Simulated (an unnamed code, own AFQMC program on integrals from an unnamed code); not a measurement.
**Si2N (quartet): AFQMC on the coupled-cluster ladder at angle Si1–N2–Si3 = 124.9°, cc-pVDZ**

How near does AFQMC come to the top of the ladder for Si2N (quartet)?

Method: cc-pVDZ, frozen cores; program: unnamed code, Gaussian basis, and an in-house AFQMC program on its integrals; all values are calculated.

To be run: PBE (unrestricted); r2SCAN (unrestricted); PBE0 (unrestricted); B3LYP (unrestricted); wB97M-V (unrestricted); B2PLYP (unrestricted); CCSD(T) on UHF; CCSDT(Q) on UHF; Phaseless AFQMC, CISD trial on UHF.

2 further runs of the same task are left out: 2 that didn't finish. Runs told in other sessions of the task aren't counted.

## Step 1: What is computed

The geometry derives from a PBE0/def2-TZVP stationary point (not a proven minimum). One angle is set to the value named; bond lengths are kept.

3 atoms, charge 0, spin multiplicity 4.

Atoms are counted from 1 here; the program's logs count them from 0.

Bond lengths: Si1–N2 1.661 Å, N2–Si3 1.597 Å. Angles: Si1–N2–Si3 124.9°.

As a file:

```xyz
3
charge 0, multiplicity 4
Si    0.16517    0.00000    1.45007
N    -0.60312    0.00000   -0.02267
Si    0.13562    0.00000   -1.43876
```

## Step 2: PBE (unrestricted)

Input file in.yaml:

```yaml
crystal:
  periodic: [false, false, false]
  atoms:
    - {symbol: Si, position_ang: [0.165172, 0.000000, 1.450070]}
    - {symbol: N, position_ang: [-0.603124, 0.000000, -0.022673]}
    - {symbol: Si, position_ang: [0.135616, 0.000000, -1.438763]}
basis:
  gaussian: {orbitals: cc-pVDZ}
magnetization: {spin_polarized: true, initial_magnetization: 3}
hamiltonian: {xc: {name: PBE}}
output: {orbitals: {seedname: orbitals}}
```

Started as:

```bash
dft run in.yaml --threads 1 --pin off --events-out ev --progress --plain --max-ram 1382MiB
```

The log of the run:

```text
Functional definition: PBE
  name "PBE"
  cite "Perdew, Burke & Ernzerhof, Phys. Rev. Lett. 77, 3865 (1996) doi:10.1103/PhysRevLett.77.3865"
  parent pbe
  parameter kappa = 0.804
  parameter beta = 0.06672455060314922
  exchange = pbe_x(kappa = kappa, mu = beta*pi^2/3)
  correlation = pbe_c(beta = beta)
506 factors; integrals over basis functions are off by at most 5.7e-4 eV
mean field evaluation 1: about -17217.0679 eV, gradient 5.4e1 eV
mean field evaluation 2: about -17101.7912 eV, gradient 1.2e2 eV
mean field evaluation 4: about -17202.3108 eV, gradient 4.7e1 eV
mean field evaluation 8: about -17227.0409 eV, gradient 1.5e1 eV
mean field evaluation 16: about -17230.0831 eV, gradient 1.2e-1 eV
mean field evaluation 32: about -17230.0833 eV, gradient 2.3e-5 eV
mean field evaluation 64: about -17229.1242 eV, gradient 1.8e-1 eV
mean field evaluation 96: about -17229.4655 eV, gradient 1.4e-3 eV
mean field evaluation 128: about -17230.0387 eV, gradient 1.7e0 eV
mean field evaluation 160: about -17229.9629 eV, gradient 2.5e0 eV
mean field -17230.21965716 eV, -633.1988933383 hartree, gradient 1.9e-6 eV, S^2 3.759217; 14 other end points of the search recorded, 0 dependent functions left out
reference -17230.21968721 eV, -633.1988944427 hartree; 19, 16 occupied and 31, 34 virtual orbitals, 506 factors
Total energy: -17230.21968721 eV, -633.1988944427 hartree
```

Run time: 8.5 s. Hardware: 1 thread of Intel Xeon Platinum 8488C (Sapphire Rapids), shared host.

From the report: ⟨S²⟩ of the determinant 3.759 (pure quartet: 3.75).

## Step 3: r2SCAN (unrestricted)

Edit in.yaml of step 2 so:

```diff
@@ -9,3 +9,2 @@
 magnetization: {spin_polarized: true, initial_magnetization: 3}
-hamiltonian: {xc: {name: PBE}}
-output: {orbitals: {seedname: orbitals}}
+hamiltonian: {xc: {name: r2SCAN}}
```

The command is unchanged.

The log of the run:

```text
Functional definition: r2SCAN
  name "r2SCAN"
  cite "Furness, Kaplan, Ning, Perdew & Sun, J. Phys. Chem. Lett. 11, 8208 (2020) doi:10.1021/acs.jpclett.0c02405"
  cite "Furness, Kaplan, Ning, Perdew & Sun, J. Phys. Chem. Lett. 11, 9248 (2020) doi:10.1021/acs.jpclett.0c03077"
  parent r2scan
  parameter k0 = 0.174
  parameter k1 = 0.065
  parameter a1 = 4.9479
  exchange = r2scan_x(k0 = k0, k1 = k1, a1 = a1)
  correlation = r2scan_c
506 factors; integrals over basis functions are off by at most 5.7e-4 eV
mean field evaluation 1: about -17226.2471 eV, gradient 4.9e1 eV
mean field evaluation 2: about -17130.1828 eV, gradient 1.1e2 eV
mean field evaluation 4: about -17214.8721 eV, gradient 4.1e1 eV
mean field evaluation 8: about -17237.1053 eV, gradient 5.0e0 eV
mean field evaluation 16: about -17237.7022 eV, gradient 3.5e-2 eV
mean field evaluation 32: about -17236.7476 eV, gradient 3.2e0 eV
mean field evaluation 64: about -17237.4817 eV, gradient 2.0e0 eV
mean field evaluation 96: about -17237.5042 eV, gradient 1.9e0 eV
mean field -17237.70227149 eV, -633.4738743430 hartree, gradient 7.5e-5 eV, S^2 3.768000; 12 other end points of the search recorded, 0 dependent functions left out
reference -17237.70228160 eV, -633.4738747146 hartree; 19, 16 occupied and 31, 34 virtual orbitals, 506 factors
Total energy: -17237.70228160 eV, -633.4738747146 hartree
```

Run time: 13 s. Hardware: 1 thread of Intel Xeon Platinum 8488C (Sapphire Rapids), shared host.

From the report: ⟨S²⟩ of the determinant 3.768 (pure quartet: 3.75).

## Step 4: PBE0 (unrestricted)

Edit in.yaml of step 3 so:

```diff
@@ -9,2 +9,3 @@
 magnetization: {spin_polarized: true, initial_magnetization: 3}
-hamiltonian: {xc: {name: r2SCAN}}
+hamiltonian: {xc: {name: PBE0}}
+output: {orbitals: {seedname: orbitals}}
```

The command is unchanged.

The log of the run:

```text
Functional definition: PBE0
  name "PBE0"
  cite "Adamo & Barone, J. Chem. Phys. 110, 6158 (1999) doi:10.1063/1.478522"
  cite "Perdew, Burke & Ernzerhof, Phys. Rev. Lett. 77, 3865 (1996) doi:10.1103/PhysRevLett.77.3865"
  parent pbe
  parameter a = 0.25
  parameter kappa = 0.804
  parameter beta = 0.06672455060314922
  exchange = (1 - a)*pbe_x(kappa = kappa, mu = beta*pi^2/3) + a*exact_x
  correlation = pbe_c(beta = beta)
506 factors; integrals over basis functions are off by at most 5.7e-4 eV
mean field evaluation 1: about -17222.1134 eV, gradient 4.4e1 eV
mean field evaluation 2: about -17156.7251 eV, gradient 9.9e1 eV
mean field evaluation 4: about -17220.2237 eV, gradient 3.0e1 eV
mean field evaluation 8: about -17231.2518 eV, gradient 8.3e-1 eV
mean field evaluation 16: about -17231.4351 eV, gradient 9.7e-3 eV
mean field evaluation 32: about -17231.2320 eV, gradient 2.0e0 eV
mean field -17231.43508022 eV, -633.2435593120 hartree, gradient 6.6e-5 eV, S^2 3.767438; 2 other end points of the search recorded, 0 dependent functions left out
reference -17231.43510255 eV, -633.2435601327 hartree; 19, 16 occupied and 31, 34 virtual orbitals, 506 factors
Total energy: -17231.43510255 eV, -633.2435601327 hartree
```

Wall time 1.8 s (1 thread of Intel Xeon Platinum 8488C (Sapphire Rapids), shared host).

From the report: ⟨S²⟩ of the determinant 3.767 (pure quartet: 3.75).

## Step 5: B3LYP (unrestricted)

Edit in.yaml of step 4 so:

```diff
@@ -9,3 +9,2 @@
 magnetization: {spin_polarized: true, initial_magnetization: 3}
-hamiltonian: {xc: {name: PBE0}}
-output: {orbitals: {seedname: orbitals}}
+hamiltonian: {xc: {name: B3LYP}}
```

Launched as before.

The log of the run:

```text
Functional definition: B3LYP
  name "B3LYP"
  cite "Stephens, Devlin, Chabalowski & Frisch, J. Phys. Chem. 98, 11623 (1994) doi:10.1021/j100096a001"
  cite "Becke, Phys. Rev. A 38, 3098 (1988) doi:10.1103/PhysRevA.38.3098"
  cite "Lee, Yang & Parr, Phys. Rev. B 37, 785 (1988) doi:10.1103/PhysRevB.37.785"
  cite "Vosko, Wilk & Nusair, Can. J. Phys. 58, 1200 (1980) doi:10.1139/p80-159"
  parameter a0 = 0.2
  parameter ax = 0.72
  parameter ac = 0.81
  exchange = (1 - a0 - ax)*slater_x + ax*b88_x + a0*exact_x
  correlation = (1 - ac)*vwn_rpa_c + ac*lyp_c
506 factors; integrals over basis functions are off by at most 5.7e-4 eV
mean field evaluation 1: about -17229.8570 eV, gradient 4.8e1 eV
mean field evaluation 2: about -17148.6980 eV, gradient 1.1e2 eV
mean field evaluation 4: about -17223.9462 eV, gradient 3.6e1 eV
mean field evaluation 8: about -17240.4581 eV, gradient 7.1e-1 eV
mean field evaluation 16: about -17240.5834 eV, gradient 9.9e-3 eV
mean field evaluation 32: about -17240.5834 eV, gradient 1.1e-5 eV
mean field -17240.58343561 eV, -633.5797551714 hartree, gradient 1.1e-5 eV, S^2 3.763197; 4 other end points of the search recorded, 0 dependent functions left out
reference -17240.58362879 eV, -633.5797622707 hartree; 19, 16 occupied and 31, 34 virtual orbitals, 506 factors
Total energy: -17240.58362879 eV, -633.5797622707 hartree
```

Run time: 2.1 s. Hardware: 1 thread of Intel Xeon Platinum 8488C (Sapphire Rapids), shared host.

From the report: ⟨S²⟩ of the determinant 3.763 (pure quartet: 3.75).

## Step 6: wB97M-V (unrestricted)

Edit in.yaml of step 5 so:

```diff
@@ -9,2 +9,3 @@
 magnetization: {spin_polarized: true, initial_magnetization: 3}
-hamiltonian: {xc: {name: B3LYP}}
+hamiltonian: {xc: {name: wB97M-V}}
+output: {orbitals: {seedname: orbitals}}
```

The command is unchanged.

The log of the run:

```text
Functional definition: wB97M-V
  name "wB97M-V"
  cite "Mardirossian & Head-Gordon, J. Chem. Phys. 144, 214110 (2016) doi:10.1063/1.4952647"
  cite "Becke, J. Chem. Phys. 107, 8554 (1997) doi:10.1063/1.475007"
  cite "Vydrov & Van Voorhis, J. Chem. Phys. 133, 244103 (2010) doi:10.1063/1.3521275"
  # Of w^i u^j: cxij and so on, Table III.
  parameter omega = 0.3/bohr
  parameter cx = 0.15
  parameter cx01 = 1.007
  parameter cx10 = 0.259
  parameter css00 = 0.443
  parameter css04 = -1.437
  parameter css10 = -4.535
  parameter css20 = -3.390
  parameter css43 = 4.278
  parameter cos00 = 1.000
  parameter cos10 = 1.358
  parameter cos20 = 2.924
  parameter cos21 = -8.812
  parameter cos60 = -1.390
  parameter cos61 = 9.142
  parameter b = 6.0
  parameter c = 0.01
  gx(w, u) = 1 - cx + cx01*u + cx10*w
  gss(w, u) = css00 + css04*u^4 + css10*w + css20*w^2 + css43*w^4*u^3
  gos(w, u) = cos00 + cos10*w + (cos20 + cos21*u)*w^2 + (cos60 + cos61*u)*w^6
  exchange = spin_sum(e_x_unif_sr(omega)*gx(b97_w, b97_u_x)) + cx*exact_x_sr(omega) + exact_x_lr(omega)
  correlation = spin_sum(e_c_pw_mod_same_spin*gss(b97_w, b97_u_same))
      + integral(e_c_pw_mod_opposite_spin*gos(b97_w_opposite, b97_u_opposite)) + vv10(b, c)
506 factors; integrals over basis functions are off by at most 5.7e-4 eV
156 factors; integrals over basis functions are off by at most 7.7e-6 eV
mean field evaluation 1: about -17231.5935 eV, gradient 3.6e1 eV
mean field evaluation 2: about -17222.6155 eV, gradient 5.5e1 eV
mean field evaluation 4: about -17237.3765 eV, gradient 2.3e0 eV
mean field evaluation 8: about -17237.4149 eV, gradient 2.9e-1 eV
mean field evaluation 16: about -17238.2382 eV, gradient 5.0e-3 eV
mean field -17238.23816056 eV, -633.4935679030 hartree, gradient 3.8e-5 eV, S^2 3.760023; 3 other end points of the search recorded, 0 dependent functions left out
reference -17238.23819125 eV, -633.4935690307 hartree; 19, 16 occupied and 31, 34 virtual orbitals, 506 factors
Total energy: -17238.23819125 eV, -633.4935690307 hartree
```

It took 5.5 s on 1 thread of Intel Xeon Platinum 8488C (Sapphire Rapids), shared host.

From the report: ⟨S²⟩ of the determinant 3.760 (pure quartet: 3.75).

## Step 7: B2PLYP (unrestricted)

Edit in.yaml of step 6 so:

```diff
@@ -9,3 +9,3 @@
 magnetization: {spin_polarized: true, initial_magnetization: 3}
-hamiltonian: {xc: {name: wB97M-V}}
-output: {orbitals: {seedname: orbitals}}
+hamiltonian: {xc: {name: B2PLYP}}
+correlation: {electrons: outside_noble_gas}
```

Launched as before.

The log of the run:

```text
Functional definition: B2PLYP
  name "B2PLYP"
  cite "Grimme, J. Chem. Phys. 124, 034108 (2006) doi:10.1063/1.2148954"
  cite "Becke, Phys. Rev. A 38, 3098 (1988) doi:10.1103/PhysRevA.38.3098"
  cite "Lee, Yang & Parr, Phys. Rev. B 37, 785 (1988) doi:10.1103/PhysRevB.37.785"
  parameter a = 0.53
  parameter c = 0.27
  exchange = (1 - a)*b88_x + a*exact_x
  correlation = (1 - c)*lyp_c + c*(mp2_os + mp2_ss)
506 factors; integrals over basis functions are off by at most 5.7e-4 eV
mean field evaluation 1: about -17221.7930 eV, gradient 3.6e1 eV
mean field evaluation 2: about -17221.9449 eV, gradient 3.6e1 eV
mean field evaluation 4: about -17227.5347 eV, gradient 7.8e0 eV
mean field evaluation 8: about -17228.1691 eV, gradient 1.3e0 eV
mean field evaluation 16: about -17228.9010 eV, gradient 2.7e-2 eV
mean field evaluation 32: about -17228.5710 eV, gradient 1.7e0 eV
mean field evaluation 64: about -17228.1591 eV, gradient 4.0e-1 eV
mean field -17228.90096460 eV, -633.1504322806 hartree, gradient 6.9e-6 eV, S^2 3.778284; 7 other end points of the search recorded, 0 dependent functions left out
11 core orbitals not correlated: weight in the atoms' cores, before any rotation towards them, 1.000 or more for the frozen orbitals, at most 0.000 for the correlated occupied ones
reference -17228.90108624 eV, -633.1504367506 hartree; 8, 5 occupied and 31, 34 virtual orbitals, 506 factors
second order -10.05558294 eV of doubles, -0.00000000 eV of singles
Total energy: -17231.61609363 eV, -633.2502114320 hartree
```

It took 7.5 s on 1 thread of Intel Xeon Platinum 8488C (Sapphire Rapids), shared host.

From the report: ⟨S²⟩ of the determinant 3.778 (pure quartet: 3.75).

## Step 8: CCSD(T) on UHF

Edit in.yaml of step 7 so:

```diff
@@ -9,3 +9,2 @@
 magnetization: {spin_polarized: true, initial_magnetization: 3}
-hamiltonian: {xc: {name: B2PLYP}}
-correlation: {electrons: outside_noble_gas}
+correlation: {method: ccsd_t, electrons: outside_noble_gas, hamiltonian_folder: ham}
```

The command is unchanged.

The log of the run:

```text
Functional definition: HF
  name "HF"
  cite "Fock, Z. Phys. 61, 126 (1930) doi:10.1007/BF01340294"
  parent pbe
  exchange = exact_x
  correlation = 0
506 factors; integrals over basis functions are off by at most 5.7e-4 eV
mean field evaluation 1: about -17197.0536 eV, gradient 2.3e1 eV
mean field evaluation 2: about -17197.0600 eV, gradient 2.3e1 eV
mean field evaluation 4: about -17199.8927 eV, gradient 2.5e0 eV
mean field evaluation 8: about -17200.0386 eV, gradient 1.1e0 eV
mean field evaluation 16: about -17202.2067 eV, gradient 7.1e-3 eV
mean field evaluation 32: about -17200.1570 eV, gradient 6.0e-1 eV
mean field evaluation 64: about -17200.2263 eV, gradient 7.4e-1 eV
mean field evaluation 96: about -17196.4007 eV, gradient 2.1e1 eV
mean field evaluation 128: about -17201.2771 eV, gradient 6.7e-1 eV
mean field evaluation 160: about -17201.2468 eV, gradient 6.7e0 eV
mean field evaluation 192: about -17200.4340 eV, gradient 3.9e0 eV
mean field evaluation 224: about -17201.3095 eV, gradient 2.7e-2 eV
mean field evaluation 256: about -17200.9549 eV, gradient 1.7e0 eV
mean field evaluation 288: about -17200.6905 eV, gradient 1.5e-1 eV
mean field evaluation 320: about -17199.8757 eV, gradient 3.6e0 eV
mean field evaluation 352: about -17201.9502 eV, gradient 1.1e-1 eV
mean field evaluation 384: about -17200.7213 eV, gradient 2.7e-3 eV
mean field evaluation 416: about -17201.0686 eV, gradient 1.4e0 eV
mean field evaluation 448: about -17201.0566 eV, gradient 1.6e0 eV
mean field evaluation 480: about -17200.9094 eV, gradient 1.6e0 eV
mean field evaluation 512: about -17200.9380 eV, gradient 4.1e-1 eV
mean field evaluation 544: about -17200.8949 eV, gradient 4.4e-1 eV
mean field evaluation 576: about -17199.9804 eV, gradient 7.3e0 eV
mean field evaluation 608: about -17201.0723 eV, gradient 5.7e-1 eV
mean field evaluation 640: about -17200.7063 eV, gradient 1.8e-2 eV
mean field evaluation 672: about -17199.6922 eV, gradient 2.4e0 eV
mean field evaluation 704: about -17201.1283 eV, gradient 1.2e-2 eV
mean field evaluation 736: about -17200.1610 eV, gradient 4.2e-3 eV
mean field evaluation 768: about -17199.2258 eV, gradient 7.2e-1 eV
mean field evaluation 800: about -17200.7531 eV, gradient 5.0e-2 eV
mean field evaluation 832: about -17201.2774 eV, gradient 1.1e-4 eV
mean field evaluation 864: about -17198.6842 eV, gradient 1.5e0 eV
mean field evaluation 896: about -17198.7397 eV, gradient 2.1e0 eV
mean field evaluation 928: about -17200.4380 eV, gradient 7.4e-1 eV
mean field evaluation 960: about -17199.4750 eV, gradient 2.7e0 eV
mean field evaluation 992: about -17201.1283 eV, gradient 4.2e-6 eV
mean field evaluation 1024: about -17200.5007 eV, gradient 2.0e-4 eV
mean field -17202.20599891 eV, -632.1694103860 hartree, gradient 1.7e-6 eV, S^2 3.824837; 33 other end points of the search recorded, 0 dependent functions left out
determinant -17202.20599891 eV, -632.1694103860 hartree, with singles and doubles -17210.34549196 eV, -632.4685312382 hartree
determinant -17201.95079378 eV, -632.1600317703 hartree, with singles and doubles -17210.10754675 eV, -632.4597869133 hartree
determinant -17201.30952456 eV, -632.1364655614 hartree, with singles and doubles -17209.06152666 eV, -632.4213463841 hartree
determinant -17201.27744796 eV, -632.1352867680 hartree, with singles and doubles -17209.09507166 eV, -632.4225791401 hartree
determinant -17201.16580694 eV, -632.1311840361 hartree, with singles and doubles -17209.15036312 eV, -632.4246110636 hartree
determinant -17201.12832433 eV, -632.1298065754 hartree, with singles and doubles -17208.66669047 eV, -632.4068364215 hartree
determinant -17201.01609532 eV, -632.1256822357 hartree, with singles and doubles -17208.63278192 eV, -632.4055903055 hartree
determinant -17201.01580597 eV, -632.1256716022 hartree, with singles and doubles -17208.64835782 eV, -632.4061627091 hartree
determinant -17200.75357890 eV, -632.1160349350 hartree, with singles and doubles -17209.26378258 eV, -632.4287791520 hartree
determinant -17200.72125424 eV, -632.1148470256 hartree, with singles and doubles -17209.16108779 eV, -632.4250051879 hartree
determinant -17200.70642090 eV, -632.1143019106 hartree, with singles and doubles -17208.87630900 eV, -632.4145397605 hartree
determinant -17200.69053226 eV, -632.1137180136 hartree, with singles and doubles -17208.28882022 eV, -632.3929499461 hartree
determinant -17200.50065257 eV, -632.1067400640 hartree, with singles and doubles -17208.53673645 eV, -632.4020606993 hartree
determinant -17200.40386660 eV, -632.1031832450 hartree, with singles and doubles -17208.89594058 eV, -632.4152612078 hartree
determinant -17200.25876424 eV, -632.0978508318 hartree, with singles and doubles -17209.65896283 eV, -632.4433017580 hartree
determinant -17200.16096472 eV, -632.0942567655 hartree, with singles and doubles -17208.39914142 eV, -632.3970041754 hartree
determinant -17200.12845605 eV, -632.0930620940 hartree, with singles and doubles -17209.62767508 eV, -632.4421519547 hartree
determinant -17199.68680897 eV, -632.0768318632 hartree, with singles and doubles -17208.04034180 eV, -632.3838185324 hartree
determinant -17199.29774056 eV, -632.0625338629 hartree, with singles and doubles -17207.28413503 eV, -632.3560284462 hartree
determinant -17202.20599891 eV, -632.1694103860 hartree, with singles and doubles -17210.34902067 eV, -632.4686609159 hartree
determinant -17201.95079378 eV, -632.1600317703 hartree, with singles and doubles -17210.11362232 eV, -632.4600101863 hartree
11 core orbitals not correlated: weight in the atoms' cores, before any rotation towards them, 1.000 or more for the frozen orbitals, at most 0.000 for the correlated occupied ones
reference -17202.20599891 eV, -632.1694103860 hartree; 8, 5 occupied and 31, 34 virtual orbitals, 506 factors
second order -7.54364321 eV of doubles, -0.00000000 eV of singles
cycle   1  -8.14302243 eV  change   -6.8e-7 eV  update   4.8e-6
perturbative correction -0.40162426 eV, -0.0147594193 hartree
Total energy: -17210.75064560 eV, -632.4834203600 hartree
```

It took 22 s on 1 thread of Intel Xeon Platinum 8488C (Sapphire Rapids), shared host.

From the report: ⟨S²⟩ of the determinant 3.825 (pure quartet: 3.75); correlation -8.5446 eV; T1 0.038; largest double amplitude 0.07.

This run also writes the integrals to the folder ham.

[end of part 1 of 2]
